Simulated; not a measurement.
# Al₂H₄O: inputs that go wrong

Aim: try 3 inputs for Al₂H₄O as typed, read how each ends, and find what has to change.

Method: the settings change from run to run; program: unnamed code, Gaussian basis.

2 further runs of the same task are left out: 2 that didn't finish.

## 1. The relaxed structure

An earlier PBE0-D4 in a triple-zeta def2 set relaxation fixed the geometry.

SMILES `[AlH2][O][AlH2]`, 7 atoms, charge 0, spin multiplicity 1.

Atoms are counted from 1 here; the program's logs count them from 0.

Bond lengths: Al1–O2 1.682 Å, Al1–H4 1.582 Å, Al1–H5 1.582 Å, O2–Al3 1.682 Å, Al3–H6 1.582 Å, Al3–H7 1.582 Å. Angles: O2–Al1–H4 118.4°, O2–Al1–H5 118.4°, H4–Al1–H5 123.2°, Al1–O2–Al3 179.7°, O2–Al3–H6 118.4°, O2–Al3–H7 118.4°, H6–Al3–H7 123.2°.

Coordinates:

```csv
atom,x (Å),y (Å),z (Å)
Al1,-1.4337,0.2820,-0.8199
O2,0.0093,-0.0055,-0.0059
Al3,1.4514,-0.3003,0.8070
H4,-1.3718,0.9819,-2.2375
H5,-2.7873,-0.1609,-0.1309
H6,1.9952,0.8044,1.8005
H7,2.1984,-1.6694,0.5409
```

## 2. Try 1

The input, in.yaml:

```yaml
crystal:
  periodic: [false, false, false]
  atoms:
    - {symbol: Al, position_ang: [-1.433725, 0.281979, -0.819936]}
    - {symbol: O, position_ang: [0.009263, -0.005481, -0.005915]}
    - {symbol: Al, position_ang: [1.451362, -0.300315, 0.807043]}
    - {symbol: H, position_ang: [-1.371799, 0.981867, -2.237497]}
    - {symbol: H, position_ang: [-2.787314, -0.160937, -0.130883]}
    - {symbol: H, position_ang: [1.995163, 0.804389, 1.800544]}
    - {symbol: H, position_ang: [2.198351, -1.669400, 0.540945]}
basis:
  gaussian: {orbitals: ANO-RCC-VTZP}
magnetization: {spin_polarized: true, initial_magnetization: 1}
hamiltonian: {xc: {name: SPW92}}
output: {forces: true}
```

Started as:

```
$ dft run in.yaml --threads 4 --pin off --events-out ev --progress --plain --max-ram 10444MiB
```

Output:

```text
Error: a molecule whose nuclei and cores have a total charge of 38 cannot have a net charge of 0 together with 1 unpaired electrons
```

Wall time 0.05 s (4 threads of Arm Neoverse V1, shared host).

**Diagnosis.** The program refused the input. The number of unpaired electrons doesn't fit the electron count. Fix: make charge and initial_magnetization agree: an even electron count takes an even number of unpaired electrons.

## 3. Try 2

The input, in.yaml:

```yaml
crystal:
  periodic: [false, false, false]
  atoms:
    - {symbol: Al, position_ang: [-1.433725, 0.281979, -0.819936]}
    - {symbol: O, position_ang: [0.009263, -0.005481, -0.005915]}
    - {symbol: Al, position_ang: [1.451362, -0.300315, 0.807043]}
    - {symbol: H, position_ang: [-1.371799, 0.981867, -2.237497]}
    - {symbol: H, position_ang: [-2.787314, -0.160937, -0.130883]}
    - {symbol: H, position_ang: [1.995163, 0.804389, 1.800544]}
    - {symbol: H, position_ang: [2.198351, -1.669400, 0.540945]}
basis:
  gaussian: {orbitals: def2-TZVPD}
hamiltonian: {xc: {name: M06-2X}}
accuracy: high
output: {forces: true}
```

Same command.

Output:

```text
Error: YAML parse error: error: line 13 column 19: hamiltonian.xc: no functional is named "M06-2X"; the names, which are not case-sensitive, are SVWN5, SPW92, PBE, PBE0, PBEsol, revPBE, revPBE0, RPBE, rPW86-PBE, HSE06, wPBEh, LC-wPBE, HISS, HF, BLYP, B3LYP, B3LYP5, BHLYP, CAM-B3LYP, r2SCAN, r2SCANh, r2SCAN0, r2SCAN50, B97, wB97, wB97X, wB97X-V, B97M-V, wB97M-V, B2PLYP, B2GP-PLYP, PBE0-DH, PBE-QIDH
  --> <input>:13:19
   |
11 | basis:
12 |   gaussian: {orbitals: def2-TZVPD}
13 | hamiltonian: {xc: {name: M06-2X}}
   |                   ^ hamiltonian.xc: no functional is named "M06-2X"; the names, which are not case-sensitive, are SVWN5, SPW92, PBE, PBE0, PBEsol, revPBE, revPBE0, RPBE, rPW86-PBE, HSE06, wPBEh, LC-wPBE, HISS, HF, BLYP, B3LYP, B3LYP5, BHLYP, CAM-B3LYP, r2SCAN, r2SCANh, r2SCAN0, r2SCAN50, B97, wB97, wB97X, wB97X-V, B97M-V, wB97M-V, B2PLYP, B2GP-PLYP, PBE0-DH, PBE-QIDH
14 | accuracy: high
15 | output: {forces: true}
   |
```

It took 0.05 s on 4 threads of Arm Neoverse V1, shared host.

**Diagnosis.** Refused before any calculation. The method's name isn't one that the program takes here. To mend it, name a functional that the program knows.

## 4. Try 3

The input, in.yaml:

```yaml
crystal:
  periodic: [false, false, false]
  atoms:
    - {symbol: Al, position_ang: [-1.124041, 0.221071, -0.550997]}
    - {symbol: O, position_ang: [0.007262, -0.004297, -0.004638]}
    - {symbol: Al, position_ang: [1.137868, -0.201812, 0.542333]}
    - {symbol: H, position_ang: [-1.075490, 0.769784, -1.754197]}
    - {symbol: H, position_ang: [-1.873075, -0.108150, -0.087954]}
    - {symbol: H, position_ang: [1.564208, 0.630641, 1.209966]}
    - {symbol: H, position_ang: [1.723507, -1.121837, 0.424101]}
basis:
  gaussian: {orbitals: def2-mTZVPP}
total_charge: 1
magnetization: {spin_polarized: true, initial_magnetization: 1}
hamiltonian: {xc: {name: RPBE}, dispersion: d3bjatm}
output: {forces: true}
```

The command is unchanged.

Output, shortened:

```text
Functional definition: RPBE
  name "RPBE"
  cite "Hammer, Hansen & Nørskov, Phys. Rev. B 59, 7413 (1999) doi:10.1103/PhysRevB.59.7413"
  cite "Perdew, Burke & Ernzerhof, Phys. Rev. Lett. 77, 3865 (1996) doi:10.1103/PhysRevLett.77.3865"
[...]
845 factors; their error is unknown
[...]
mean field -15270.37163715 eV, -561.1758070356 hartree, gradient 2.5e-5 eV, S^2 0.752472; 2 other end points of the search recorded, 0 dependent functions left out
[...]
reference -15270.37168955 eV, -561.1758089613 hartree; 19, 18 occupied and 69, 70 virtual orbitals, 845 factors
Total energy: -15271.32739365 eV, -561.2109304393 hartree
Atom 0 at    -1.124041     0.221071    -0.550997 Å, force    -6.967251    17.347388   -30.097298 eV/Å
Atom 1 at     0.007262    -0.004297    -0.004638 Å, force    -0.886390    -0.595562    -0.668629 eV/Å
Atom 2 at     1.137868    -0.201812     0.542333 Å, force    22.042200    -1.506129    11.709184 eV/Å
Atom 3 at    -1.075490     0.769784    -1.754197 Å, force    -0.125091     3.032158    -6.167723 eV/Å
Atom 4 at    -1.873075    -0.108150    -0.087954 Å, force   -30.690256   -13.092131    18.140773 eV/Å
Atom 5 at     1.564208     0.630641     1.209966 Å, force     6.117283    11.303841     9.024029 eV/Å
Atom 6 at     1.723507    -1.121837     0.424101 Å, force    10.509504   -16.489565    -1.940336 eV/Å
Dipole moment:    -0.024765     0.055190    -0.032109 e Å
```

It took 2.4 s on 4 threads of Arm Neoverse V1, shared host.

Diagnosis: The run converged, but a converged run isn't a right one. The geometry is squeezed well below its size. The shortest distance is 0.94 Å (Al1–H5), against 1.58 Å in the relaxed molecule. It also asks for charge 1 and multiplicity 2, another species or state than the molecule above. Its coordinates are also moved off the relaxed structure. Its energy is no property of the relaxed molecule. Fix: use the relaxed coordinates, and set charge and spin to those of the species named.

## 5. How the tries ended

```csv
try,level,ended,cause,time
1,SPW92/ANO-RCC-VTZP,refused,the number of unpaired electrons doesn't fit the electron count,0.05 s
2,M06-2X/def2-TZVPD,refused,the method's name isn't one that the program takes here,0.05 s
3,RPBE/def2-mTZVPP,converged,the geometry is squeezed well below its size,2.4 s
```

2 refused, 1 converged. A refusal costs next to no computing time. The dangerous case is the input that converges on a wrong geometry, charge, spin, basis or grid: often only a look at the input shows it.
